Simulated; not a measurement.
**Data sheet: InSe (DFT)**

InSe:
```
CELL_PARAMETERS angstrom
      4.04333     0.00000     0.00000
     -2.02167     3.50163     0.00000
      0.00000     0.00000    17.43291
ATOMIC_POSITIONS crystal
  In 0.33333 0.66667 0.33027
  In 0.66667 0.33333 0.66973
  In 0.66667 0.33333 0.83027
  In 0.33333 0.66667 0.16973
  Se 0.33333 0.66667 0.59753
  Se 0.66667 0.33333 0.40247
  Se 0.66667 0.33333 0.09753
  Se 0.33333 0.66667 0.90247
```

Space group P6_3/mmc (No. 194); conventional cell a = b = 4.043 Å, c = 17.433 Å, α = β = 90.00°, γ = 120.00°.

Method: the unnamed program at the r²SCAN level (PAW). Structure relaxed to zero pressure with the same functional. Other levels are named where they apply.

### Cell and energy

* **Volume per atom**: 30.85 Å³
* **Density**: 5.22 g/cm³
* **Formation energy from the elements (no fitted shifts)**: -0.68 eV/atom

### Electronic structure

Band gap: 0.95 eV (direct)
Valence-band maximum: at Γ
Conduction-band minimum: at Γ

Measured values beside these (the calculation is for a static lattice, so differences also hold thermal and zero-point effects unless the basis says static lattice):

| quantity | measured | r²SCAN | basis and source |
|---|---|---|---|
| gap (eV) | 1.17 | 0.95 (no spin–orbit coupling) | temperature not stated; as given in Sangtae Kim, Miso Lee, Changho Hong et al., Scientific Data (2020), doi:10.1038/s41597-020-00723-8 |

Symmetry was held in the r²SCAN relaxation. A crystal of weakly bound layers computed without a dispersion correction: the cell and the soft elastic constants depend strongly on that. The references are the lowest solids computed at this level, not always the standard phases. Spin–orbit coupling is left out wherever it is not named.

Potentials: the earlier of the program's two PAW sets. The files were generated under PBE; for other functionals the program regenerates the frozen cores, and for LDA and PBEsol the local potential too.
